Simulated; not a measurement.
# AlLiH2 (singlet): the correlation ladder at distance Al1–H3 = 3.580 Å, 6-31G

How much of the correlation energy of AlLiH2 (singlet) does each wave-function method recover here?

The runs use an electronic-structure code, Gaussian basis; 6-31G, core rule «outside noble gas», up to 6 orbitals frozen.

Plan: UHF; CCSD(T) on RHF; CCSD(T) on UHF; BCCD(T) on RHF; CISD; CCSDT(Q) on RHF; CCSDT(Q) on UHF; CISDTQ; CCSDTQ on RHF; CCSDTQ on UHF; CASSCF and MRCISD+Q, 2 electrons in 2 orbitals; CASSCF and NEVPT2, 2 electrons in 2 orbitals; Full CI.

52 further runs of the same task are left out: 33 for a known fault of the program, 12 that didn't finish, 7 set aside as unsound or not needed. Runs told in other sessions of the task aren't counted.

## (1) The geometry

The geometry derives from a PBE0/def2-TZVP stationary point (not a proven minimum). One bond is set to the value named and the two fragments are kept rigid.

4 atoms, charge 0, spin multiplicity 1.

Atoms are counted from 1 here; the program's logs count them from 0.

Bond lengths: Al1–H4 1.618 Å.

In the tables R marks a restricted determinant and U an unrestricted one; 'pair' is the active space of 2 electrons in 2 orbitals; energies count from the table's Hartree-Fock row.

## (2) UHF

File in.yaml:

```yaml
crystal:
  periodic: [false, false, false]
  atoms:
    - {symbol: Al, position_ang: [0.000000, -0.044485, 0.423834]}
    - {symbol: Li, position_ang: [0.000000, -0.044485, -2.214988]}
    - {symbol: H, position_ang: [0.000000, 2.849488, 2.531278]}
    - {symbol: H, position_ang: [0.000000, -1.352347, 1.376243]}
basis:
  gaussian: {orbitals: 6-31G}
magnetization: {spin_polarized: true, initial_magnetization: 0}
hamiltonian: {xc: hf}
output: {orbitals: {seedname: orbitals}}
```

Launch:

```sh
dft run in.yaml --threads 1 --pin off --events-out ev --progress --plain --max-ram 2393MiB
```

What it wrote:

```text
Functional definition: HF
  name "HF"
  cite "Fock, Z. Phys. 61, 126 (1930) doi:10.1007/BF01340294"
  parent pbe
  exchange = exact_x
  correlation = 0
328 factors; integrals over basis functions are off by at most 2.8e-4 eV
mean field evaluation 1: about -6809.5363 eV, gradient 8.4e0 eV
mean field evaluation 2: about -6809.5507 eV, gradient 8.4e0 eV
mean field evaluation 4: about -6811.3300 eV, gradient 1.1e0 eV
mean field evaluation 8: about -6811.3812 eV, gradient 8.8e-2 eV
mean field evaluation 16: about -6812.9395 eV, gradient 7.5e-1 eV
mean field evaluation 32: about -6812.9496 eV, gradient 6.7e-3 eV
mean field evaluation 64: about -6812.9368 eV, gradient 2.7e-1 eV
mean field evaluation 96: about -6812.7069 eV, gradient 1.2e0 eV
mean field evaluation 128: about -6812.8745 eV, gradient 7.6e-1 eV
mean field evaluation 160: about -6812.3412 eV, gradient 1.4e-1 eV
mean field evaluation 192: about -6811.3817 eV, gradient 7.6e-6 eV
mean field evaluation 224: about -6803.6443 eV, gradient 1.4e1 eV
mean field -6812.94961082 eV, -250.3712802145 hartree, gradient 2.0e-5 eV, S^2 0.973157; 10 other end points of the search recorded, 0 dependent functions left out
reference -6812.94961082 eV, -250.3712802145 hartree; 9, 9 occupied and 17, 17 virtual orbitals, 328 factors
Total energy: -6812.94961082 eV, -250.3712802145 hartree
```

Run time: 0.75 s. Hardware: 1 thread of Arm Neoverse N1, shared host.

From the report: ⟨S²⟩ of the determinant 0.973 (pure singlet: 0.00). The determinant of HF (⟨S²⟩ 0.97) is far from a pure spin state, so its energy mixes those of several spin states; that is harmless only where they are near-degenerate.

The unrestricted solution breaks the spin symmetry, so the restricted determinant is unstable here.

## (3) CCSD(T) on RHF

in.yaml, as its differences from that of step 2:

```diff
@@ -9,4 +9,3 @@
   gaussian: {orbitals: 6-31G}
-magnetization: {spin_polarized: true, initial_magnetization: 0}
-hamiltonian: {xc: hf}
-output: {orbitals: {seedname: orbitals}}
+magnetization: {spin_polarized: false}
+correlation: {method: ccsd_t, electrons: outside_noble_gas}
```

Launched as before.

What it wrote (excerpt; [...] marks lines left out):

```text
Functional definition: HF
  name "HF"
  cite "Fock, Z. Phys. 61, 126 (1930) doi:10.1007/BF01340294"
  parent pbe
[...]
328 factors; integrals over basis functions are off by at most 2.8e-4 eV
[...]
mean field -6811.38172662 eV, -250.3136615329 hartree, gradient 6.7e-7 eV, S^2 0.000000; 7 other end points of the search recorded, 0 dependent functions left out; unrestricted orbitals would lower it
determinant -6811.38172662 eV, -250.3136615329 hartree, with singles and doubles -6814.21828156 eV, -250.4179030041 hartree
determinant -6804.24831324 eV, -250.0515134263 hartree, with singles and doubles -6809.92747600 eV, -250.2602188085 hartree
determinant -6811.38172662 eV, -250.3136615329 hartree, with singles and doubles -6814.23981166 eV, -250.4186942208 hartree
[...]
unrestricted determinant -6812.94961082 eV, -250.3712802145 hartree, S^2 0.9732
6 core orbitals not correlated: weight in the atoms' cores, before any rotation towards them, 1.000 or more for the frozen orbitals, at most 0.000 for the correlated occupied ones
reference -6811.38172662 eV, -250.3136615329 hartree; 3, 3 occupied and 17, 17 virtual orbitals, 328 factors
second order -1.59756355 eV of doubles, -0.00000000 eV of singles
cycle   1  -2.85980823 eV  change   -1.7e-3 eV  update   1.5e-2
[...]
cycle  15  -2.88714635 eV  change   -1.0e-6 eV  update   2.9e-6
perturbative correction -0.17198683 eV, -0.0063203993 hartree
Total energy: -6814.44085980 eV, -250.4260826037 hartree
```

It took 1.2 s on 1 thread of Arm Neoverse N1, shared host.

From the report: correlation -3.0591 eV; T1 0.119; largest double amplitude 0.19.

## (4) CCSD(T) on UHF

in.yaml, as its differences from that of step 3:

```diff
@@ -9,3 +9,3 @@
   gaussian: {orbitals: 6-31G}
-magnetization: {spin_polarized: false}
+magnetization: {spin_polarized: true, initial_magnetization: 0}
 correlation: {method: ccsd_t, electrons: outside_noble_gas}
```

Launched as before.

What it wrote (excerpt; [...] marks lines left out):

```text
Functional definition: HF
  name "HF"
  cite "Fock, Z. Phys. 61, 126 (1930) doi:10.1007/BF01340294"
  parent pbe
[...]
328 factors; integrals over basis functions are off by at most 2.8e-4 eV
[...]
mean field -6812.94961082 eV, -250.3712802145 hartree, gradient 1.8e-6 eV, S^2 0.973156; 23 other end points of the search recorded, 0 dependent functions left out
determinant -6812.94961082 eV, -250.3712802145 hartree, with singles and doubles -6814.26085835 eV, -250.4194676725 hartree
determinant -6812.34284538 eV, -250.3489819959 hartree, with singles and doubles -6813.66228594 eV, -250.3974705420 hartree
determinant -6811.60257564 eV, -250.3217775846 hartree, with singles and doubles -6812.93862208 eV, -250.3708763858 hartree
determinant -6810.55624218 eV, -250.2833255393 hartree, with singles and doubles -6811.95440832 eV, -250.3347071971 hartree
[...]
determinant -6811.38172662 eV, -250.3136615329 hartree, with singles and doubles -6814.24045967 eV, -250.4187180349 hartree
determinant -6812.94961082 eV, -250.3712802145 hartree, with singles and doubles -6814.30673695 eV, -250.4211536799 hartree
determinant -6811.38172662 eV, -250.3136615329 hartree, with singles and doubles -6814.26887130 eV, -250.4197621430 hartree
6 core orbitals not correlated: weight in the atoms' cores, before any rotation towards them, 1.000 or more for the frozen orbitals, at most 0.000 for the correlated occupied ones
reference -6812.94961082 eV, -250.3712802145 hartree; 3, 3 occupied and 17, 17 virtual orbitals, 328 factors
second order -0.85621691 eV of doubles, -0.00000000 eV of singles
cycle   1  -1.35712715 eV  change   -1.0e-6 eV  update   7.3e-6
[...]
cycle  10  -1.35709546 eV  change    3.6e-6 eV  update   1.2e-6
perturbative correction -0.03984243 eV, -0.0014641823 hartree
Total energy: -6814.34654870 eV, -250.4226167349 hartree
```

Wall time 3 s (1 thread of Arm Neoverse N1, shared host).

From the report: ⟨S²⟩ of the determinant 0.973 (pure singlet: 0.00); correlation -1.3969 eV; T1 0.048; largest double amplitude 0.13. The determinant of CCSD(T) (⟨S²⟩ 0.97) is far from a pure spin state, so its energy mixes those of several spin states; high orders of coupled cluster remove much of that, low ones don't.

## (5) BCCD(T) on RHF

in.yaml, as its differences from that of step 4:

```diff
@@ -9,3 +9,3 @@
   gaussian: {orbitals: 6-31G}
-magnetization: {spin_polarized: true, initial_magnetization: 0}
-correlation: {method: ccsd_t, electrons: outside_noble_gas}
+magnetization: {spin_polarized: false}
+correlation: {method: bccd_t, electrons: outside_noble_gas}
```

Same command.

What it wrote (excerpt; [...] marks lines left out):

```text
Functional definition: HF
  name "HF"
  cite "Fock, Z. Phys. 61, 126 (1930) doi:10.1007/BF01340294"
  parent pbe
[...]
328 factors; integrals over basis functions are off by at most 2.8e-4 eV
[...]
mean field -6811.38172662 eV, -250.3136615329 hartree, gradient 6.7e-7 eV, S^2 0.000000; 7 other end points of the search recorded, 0 dependent functions left out; unrestricted orbitals would lower it
determinant -6811.38172662 eV, -250.3136615329 hartree, with singles and doubles -6814.21828156 eV, -250.4179030041 hartree
determinant -6804.24831324 eV, -250.0515134263 hartree, with singles and doubles -6809.92747600 eV, -250.2602188085 hartree
determinant -6811.38172662 eV, -250.3136615329 hartree, with singles and doubles -6814.23981166 eV, -250.4186942208 hartree
[...]
unrestricted determinant -6812.94961082 eV, -250.3712802145 hartree, S^2 0.9732
6 core orbitals not correlated: weight in the atoms' cores, before any rotation towards them, 1.000 or more for the frozen orbitals, at most 0.000 for the correlated occupied ones
reference -6811.38172662 eV, -250.3136615329 hartree; 3, 3 occupied and 17, 17 virtual orbitals, 328 factors
second order -1.59756355 eV of doubles, -0.00000000 eV of singles
cycle   1  -2.97080926 eV  change   -1.1e-1 eV  update   1.7e-1
[...]
cycle  18  -2.89638477 eV  change    3.3e-6 eV  update   2.6e-6
perturbative correction -0.12307903 eV, -0.0045230709 hartree
Total energy: -6814.40119042 eV, -250.4246247807 hartree
```

It took 1.3 s on 1 thread of Arm Neoverse N1, shared host.

From the report: correlation -3.0195 eV; largest double amplitude 0.34.

## (6) CISD

in.yaml, as its differences from that of step 5:

```diff
@@ -9,3 +9,2 @@
   gaussian: {orbitals: 6-31G}
-magnetization: {spin_polarized: false}
-correlation: {method: bccd_t, electrons: outside_noble_gas}
+correlation: {active_space: {ras: {orbitals: [3, 0, 17], electrons: 6, max_holes: 2, max_particles: 2}, fixed_orbitals: true}}
```

Same command.

What it wrote:

```text
Functional definition: HF
  name "HF"
  cite "Fock, Z. Phys. 61, 126 (1930) doi:10.1007/BF01340294"
  parent pbe
  exchange = exact_x
  correlation = 0
328 factors; integrals over basis functions are off by at most 2.8e-4 eV
mean field evaluation 1: about -6809.5540 eV, gradient 1.2e1 eV
mean field evaluation 2: about -6809.5588 eV, gradient 1.2e1 eV
mean field evaluation 4: about -6811.3330 eV, gradient 1.6e0 eV
mean field evaluation 8: about -6811.3813 eV, gradient 1.2e-1 eV
mean field evaluation 16: about -6794.5946 eV, gradient 1.7e1 eV
mean field evaluation 32: about -6804.1105 eV, gradient 2.7e0 eV
mean field evaluation 64: about -6804.2483 eV, gradient 2.2e-6 eV
mean field evaluation 96: about -6804.2427 eV, gradient 4.1e-1 eV
mean field -6811.38172662 eV, -250.3136615329 hartree, gradient 6.7e-7 eV, S^2 0.000000; 7 other end points of the search recorded, 0 dependent functions left out
reference -6811.38172662 eV, -250.3136615329 hartree; 9, 9 occupied and 17, 17 virtual orbitals, 328 factors
state -6813.96780079 eV, -250.4086980059 hartree
Total energy: -6813.96780079 eV, -250.4086980059 hartree
```

It took 0.75 s on 1 thread of Arm Neoverse N1, shared host.

From the report: 2,248 determinants.

## (7) CCSDT(Q) on RHF

in.yaml, as its differences from that of step 6:

```diff
@@ -9,2 +9,3 @@
   gaussian: {orbitals: 6-31G}
-correlation: {active_space: {ras: {orbitals: [3, 0, 17], electrons: 6, max_holes: 2, max_particles: 2}, fixed_orbitals: true}}
+magnetization: {spin_polarized: false}
+correlation: {method: ccsdt_q, electrons: outside_noble_gas}
```

Launched as before.

What it wrote (excerpt; [...] marks lines left out):

```text
Functional definition: HF
  name "HF"
  cite "Fock, Z. Phys. 61, 126 (1930) doi:10.1007/BF01340294"
  parent pbe
[...]
530 factors; integrals over basis functions are off by at most 2.0e-7 eV
[...]
mean field -6811.38166122 eV, -250.3136591295 hartree, gradient 7.4e-7 eV, S^2 0.000000; 7 other end points of the search recorded, 0 dependent functions left out; unrestricted orbitals would lower it
determinant -6811.38166122 eV, -250.3136591295 hartree, with singles and doubles -6814.21826029 eV, -250.4179022227 hartree
determinant -6804.24839281 eV, -250.0515163506 hartree, with singles and doubles -6809.92770876 eV, -250.2602273620 hartree
determinant -6811.38166122 eV, -250.3136591295 hartree, with singles and doubles -6814.23977437 eV, -250.4186928506 hartree
[...]
unrestricted determinant -6812.94965569 eV, -250.3712818635 hartree, S^2 0.9732
6 core orbitals not correlated: weight in the atoms' cores, before any rotation towards them, 1.000 or more for the frozen orbitals, at most 0.000 for the correlated occupied ones
reference -6811.38166122 eV, -250.3136591295 hartree; 3, 3 occupied and 17, 17 virtual orbitals, 530 factors
second order -1.59764429 eV of doubles, -0.00000000 eV of singles
cycle   1  -2.08785993 eV  change   -4.9e-1 eV  update   1.7e-1
[...]
cycle  25  -3.04152875 eV  change   -2.9e-7 eV  update   3.8e-7
perturbative correction -0.01116769 eV, -0.0004104051 hartree
Total energy: -6814.43435766 eV, -250.4258436545 hartree
```

Run time: 2 s. Hardware: 1 thread of Arm Neoverse N1, shared host.

From the report: correlation -3.0527 eV; T1 0.129; largest double amplitude 0.21.

## (8) CCSDT(Q) on UHF

in.yaml, as its differences from that of step 7:

```diff
@@ -9,3 +9,3 @@
   gaussian: {orbitals: 6-31G}
-magnetization: {spin_polarized: false}
+magnetization: {spin_polarized: true, initial_magnetization: 0}
 correlation: {method: ccsdt_q, electrons: outside_noble_gas}
```

Launched as before.

What it wrote (excerpt; [...] marks lines left out):

```text
Functional definition: HF
  name "HF"
  cite "Fock, Z. Phys. 61, 126 (1930) doi:10.1007/BF01340294"
  parent pbe
[...]
530 factors; integrals over basis functions are off by at most 2.0e-7 eV
[...]
mean field -6812.94965569 eV, -250.3712818635 hartree, gradient 2.1e-6 eV, S^2 0.973158; 23 other end points of the search recorded, 0 dependent functions left out
determinant -6812.94965569 eV, -250.3712818635 hartree, with singles and doubles -6814.26088727 eV, -250.4194687354 hartree
determinant -6812.34289216 eV, -250.3489837149 hartree, with singles and doubles -6813.66233492 eV, -250.3974723420 hartree
determinant -6811.60263912 eV, -250.3217799176 hartree, with singles and doubles -6812.93866330 eV, -250.3708779007 hartree
determinant -6810.55628353 eV, -250.2833270589 hartree, with singles and doubles -6811.95447631 eV, -250.3347096956 hartree
[...]
determinant -6811.38166122 eV, -250.3136591295 hartree, with singles and doubles -6814.24042291 eV, -250.4187166839 hartree
determinant -6812.94965569 eV, -250.3712818635 hartree, with singles and doubles -6814.30672806 eV, -250.4211533531 hartree
determinant -6811.38166122 eV, -250.3136591295 hartree, with singles and doubles -6814.26884084 eV, -250.4197610236 hartree
6 core orbitals not correlated: weight in the atoms' cores, before any rotation towards them, 1.000 or more for the frozen orbitals, at most 0.000 for the correlated occupied ones
reference -6812.94965569 eV, -250.3712818635 hartree; 3, 3 occupied and 17, 17 virtual orbitals, 530 factors
second order -0.85622471 eV of doubles, -0.00000000 eV of singles
cycle   1  -1.11561428 eV  change   -2.6e-1 eV  update   6.4e-2
[...]
cycle  56  -1.47140691 eV  change   -8.7e-8 eV  update   1.4e-7
perturbative correction -0.00899786 eV, -0.0003306652 hartree
Total energy: -6814.43006046 eV, -250.4256857352 hartree
```

It took 8 s on 1 thread of Arm Neoverse N1, shared host.

From the report: ⟨S²⟩ of the determinant 0.973 (pure singlet: 0.00); correlation -1.4804 eV; T1 0.093; largest double amplitude 0.30. The determinant of CCSDT(Q) (⟨S²⟩ 0.97) is far from a pure spin state, so its energy mixes those of several spin states; high orders of coupled cluster remove much of that, low ones don't.

## (9) CISDTQ

in.yaml, as its differences from that of step 8:

```diff
@@ -9,3 +9,2 @@
   gaussian: {orbitals: 6-31G}
-magnetization: {spin_polarized: true, initial_magnetization: 0}
-correlation: {method: ccsdt_q, electrons: outside_noble_gas}
+correlation: {active_space: {ras: {orbitals: [3, 0, 17], electrons: 6, max_holes: 4, max_particles: 4}, fixed_orbitals: true}}
```

Same command.

What it wrote:

```text
Functional definition: HF
  name "HF"
  cite "Fock, Z. Phys. 61, 126 (1930) doi:10.1007/BF01340294"
  parent pbe
  exchange = exact_x
  correlation = 0
328 factors; integrals over basis functions are off by at most 2.8e-4 eV
mean field evaluation 1: about -6809.5540 eV, gradient 1.2e1 eV
mean field evaluation 2: about -6809.5588 eV, gradient 1.2e1 eV
mean field evaluation 4: about -6811.3330 eV, gradient 1.6e0 eV
mean field evaluation 8: about -6811.3813 eV, gradient 1.2e-1 eV
mean field evaluation 16: about -6794.5946 eV, gradient 1.7e1 eV
mean field evaluation 32: about -6804.1105 eV, gradient 2.7e0 eV
mean field evaluation 64: about -6804.2483 eV, gradient 2.2e-6 eV
mean field evaluation 96: about -6804.2427 eV, gradient 4.1e-1 eV
mean field -6811.38172662 eV, -250.3136615329 hartree, gradient 6.7e-7 eV, S^2 0.000000; 7 other end points of the search recorded, 0 dependent functions left out
reference -6811.38172662 eV, -250.3136615329 hartree; 9, 9 occupied and 17, 17 virtual orbitals, 328 factors
state -6814.41831017 eV, -250.4252539202 hartree
Total energy: -6814.41831017 eV, -250.4252539202 hartree
```

Run time: 1.9 s. Hardware: 1 thread of Arm Neoverse N1, shared host.

From the report: 150,192 determinants.

## (10) CCSDTQ on RHF

in.yaml, as its differences from that of step 9:

```diff
@@ -9,2 +9,3 @@
   gaussian: {orbitals: 6-31G}
-correlation: {active_space: {ras: {orbitals: [3, 0, 17], electrons: 6, max_holes: 4, max_particles: 4}, fixed_orbitals: true}}
+magnetization: {spin_polarized: false}
+correlation: {method: ccsdtq, electrons: outside_noble_gas}
```

Launched as before.

What it wrote (excerpt; [...] marks lines left out):

```text
Functional definition: HF
  name "HF"
  cite "Fock, Z. Phys. 61, 126 (1930) doi:10.1007/BF01340294"
  parent pbe
[...]
530 factors; integrals over basis functions are off by at most 2.0e-7 eV
[...]
mean field -6811.38166122 eV, -250.3136591295 hartree, gradient 7.4e-7 eV, S^2 0.000000; 7 other end points of the search recorded, 0 dependent functions left out; unrestricted orbitals would lower it
determinant -6811.38166122 eV, -250.3136591295 hartree, with singles and doubles -6814.21826029 eV, -250.4179022227 hartree
determinant -6804.24839281 eV, -250.0515163506 hartree, with singles and doubles -6809.92770876 eV, -250.2602273620 hartree
determinant -6811.38166122 eV, -250.3136591295 hartree, with singles and doubles -6814.23977437 eV, -250.4186928506 hartree
[...]
unrestricted determinant -6812.94965569 eV, -250.3712818635 hartree, S^2 0.9732
6 core orbitals not correlated: weight in the atoms' cores, before any rotation towards them, 1.000 or more for the frozen orbitals, at most 0.000 for the correlated occupied ones
reference -6811.38166122 eV, -250.3136591295 hartree; 3, 3 occupied and 17, 17 virtual orbitals, 530 factors
second order -1.59764429 eV of doubles, -0.00000000 eV of singles
cycle   1  -2.08785976 eV  change   -4.9e-1 eV  update   1.7e-1
[...]
cycle  25  -3.05151311 eV  change   -5.9e-7 eV  update   6.0e-7
Total energy: -6814.43317433 eV, -250.4258001678 hartree
```

Wall time 9 s (1 thread of Arm Neoverse N1, shared host).

From the report: correlation -3.0515 eV; T1 0.130; largest double amplitude 0.21.

## (11) CCSDTQ on UHF

in.yaml, as its differences from that of step 10:

```diff
@@ -9,3 +9,3 @@
   gaussian: {orbitals: 6-31G}
-magnetization: {spin_polarized: false}
+magnetization: {spin_polarized: true, initial_magnetization: 0}
 correlation: {method: ccsdtq, electrons: outside_noble_gas}
```

The command is unchanged.

What it wrote (excerpt; [...] marks lines left out):

```text
Functional definition: HF
  name "HF"
  cite "Fock, Z. Phys. 61, 126 (1930) doi:10.1007/BF01340294"
  parent pbe
[...]
530 factors; integrals over basis functions are off by at most 2.0e-7 eV
[...]
mean field -6812.94965569 eV, -250.3712818635 hartree, gradient 2.1e-6 eV, S^2 0.973158; 23 other end points of the search recorded, 0 dependent functions left out
determinant -6812.94965569 eV, -250.3712818635 hartree, with singles and doubles -6814.26088727 eV, -250.4194687354 hartree
determinant -6812.34289216 eV, -250.3489837149 hartree, with singles and doubles -6813.66233492 eV, -250.3974723420 hartree
determinant -6811.60263912 eV, -250.3217799176 hartree, with singles and doubles -6812.93866330 eV, -250.3708779007 hartree
determinant -6810.55628353 eV, -250.2833270589 hartree, with singles and doubles -6811.95447631 eV, -250.3347096956 hartree
[...]
determinant -6809.93904863 eV, -250.2606440946 hartree, with singles and doubles -6811.69294307 eV, -250.3250985265 hartree
determinant -6811.38166122 eV, -250.3136591295 hartree, with singles and doubles -6814.24042291 eV, -250.4187166839 hartree
determinant -6812.94965569 eV, -250.3712818635 hartree, with singles and doubles -6814.30672806 eV, -250.4211533531 hartree
determinant -6811.38166122 eV, -250.3136591295 hartree, with singles and doubles -6814.26884084 eV, -250.4197610236 hartree
6 core orbitals not correlated: weight in the atoms' cores, before any rotation towards them, 1.000 or more for the frozen orbitals, at most 0.000 for the correlated occupied ones
reference -6812.94965569 eV, -250.3712818635 hartree; 3, 3 occupied and 17, 17 virtual orbitals, 530 factors
second order -0.85622471 eV of doubles, -0.00000000 eV of singles
cycle   1  -1.11561428 eV  change   -2.6e-1 eV  update   6.4e-2
[...]
cycle  56  -1.48355455 eV  change    5.5e-8 eV  update   1.1e-7
Total energy: -6814.43321024 eV, -250.4258014877 hartree
```

Wall time 51 s (1 thread of Arm Neoverse N1, shared host).

From the report: ⟨S²⟩ of the determinant 0.973 (pure singlet: 0.00); correlation -1.4836 eV; T1 0.100; largest double amplitude 0.32. The determinant of CCSDTQ (⟨S²⟩ 0.97) is far from a pure spin state, so its energy mixes those of several spin states; high orders of coupled cluster remove much of that, low ones don't.

(Part 1 of 2 ends here.)
